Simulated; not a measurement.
**Data sheet: SiC (DFT)**

SiC:
```yaml
crystal:
  lattice:
    - [3.07776, 0.00000, 0.00000]
    - [-1.53888, 2.66541, 0.00000]
    - [0.00000, 0.00000, 10.07751]
  atoms:
    - { symbol: Si, position: [0.66667, 0.33333, 0.93784] }
    - { symbol: Si, position: [0.33333, 0.66667, 0.43784] }
    - { symbol: Si, position: [0.00000, 0.00000, 0.68789] }
    - { symbol: Si, position: [0.00000, 0.00000, 0.18789] }
    - { symbol: C, position: [0.66667, 0.33333, 0.74980] }
    - { symbol: C, position: [0.33333, 0.66667, 0.24980] }
    - { symbol: C, position: [0.00000, 0.00000, 0.50046] }
    - { symbol: C, position: [0.00000, 0.00000, 0.00046] }
```

Space group P6_3mc (No. 186), 4H polytype; conventional cell a = 3.0778 Å, b = 3.0778 Å, c = 10.0775 Å, α = 90.00°, β = 90.00°, γ = 120.00°.

Method: the unnamed program at the r²SCAN level (PAW). Structure relaxed to zero pressure with the same functional. Other levels are named where they apply.

Cell and energy:

```
Property                                                       Value
-----------------------------------------------------  -------------
Volume per atom                                             10.33 Å³
Density                                                   3.22 g/cm³
Formation energy from the elements (no fitted shifts)  -0.30 eV/atom
```

Electronic structure:

```
Item                                                                          Result
--------------------------------------------  --------------------------------------
Band gap                                                          2.60 eV (indirect)
Valence-band maximum                                                            at Γ
Conduction-band minimum                                  at M (3 equivalent valleys)
Smallest direct gap on the standard path                                     3.78 eV
Electron effective mass                       0.28, 0.31, 0.54 mₑ (principal values)
Hole effective mass, band 1 of 2 at the edge           3.3 along x, 1.6 along z (mₑ)
Hole effective mass, band 2 of 2 at the edge          0.30 along x, 1.6 along z (mₑ)
HSE06 gap on the r²SCAN cell                                                 3.14 eV
```

Mechanics:

```
Item                                                                                                          Value
-----------------------------------------------------------  ------------------------------------------------------
Bulk modulus (Birch–Murnaghan fit)                                                                          228 GPa
Pressure derivative B′                                                                                          3.9
Elastic constants (relaxed ions, GPa)                        C11 = 526, C12 = 110, C13 = 51.2, C33 = 575, C44 = 172
Mechanical stability                                                         stable (all eigenvalues of C positive)
Hill bulk and shear moduli                                                                          228 and 202 GPa
Young's modulus                                                                                             468 GPa
Poisson's ratio                                                                                                0.16
Debye temperature from the elastic constants                                                                 1190 K
Piezoelectric stress constants (proper, relaxed ions, C/m²)                           e31 = e32 = 0.04, e33 = -0.11
```

Dielectric response:

```
Item                                                                             Value
--------------------------------------------------------  ----------------------------
Electronic dielectric constant ε∞ (DFPT)                     6.54 (xx = yy), 6.79 (zz)
Static dielectric constant ε0 (ions relaxed, cell fixed)     9.75 (xx = yy), 10.4 (zz)
Born charges (a third of the trace)                       Si +2.68 to +2.78, C -2.73 e
Largest static χ(2) component                                                  18 pm/V
```

Phonons:

```
Quantity                                                                  Result
--------------------------------------------------  ----------------------------
Highest zone-centre frequency (without LO–TO term)                     929 cm^-1
Zone-centre stability                                     no imaginary mode at Γ
Dynamical stability on the path                     stable (no imaginary branch)
Zero-point energy                                                 112.0 meV/atom
Vibrational entropy at 300 K                              8.2 J/(K·mol of atoms)
```

Charges:

```
Property                                      Result
-------------  -------------------------------------
Bader charges  Si +2.87 to +2.88, C -2.88 to -2.87 e
```

Measured values beside these (the calculation is for a static lattice, so differences also hold thermal and zero-point effects unless the basis says static lattice):

| quantity | measured | r²SCAN | basis and source |
|---|---|---|---|
| gap (eV) | 3.26 | 2.60; HSE06 3.14 | temperature not stated; as given in Daiki Deguchi, Kazunori Sato, Hiori Kino et al., Japanese Journal of Applied Physics (2016), arXiv:1512.06930 |

The r²SCAN relaxation kept the symmetry of its start. Signs of piezoelectric constants follow the polarity of the cell as given. The references are the lowest solids computed at this level, not always the standard phases.

Potentials: the earlier of the program's two PAW sets. The files were generated under PBE; for other functionals the program regenerates the frozen cores, and for LDA and PBEsol the local potential too.
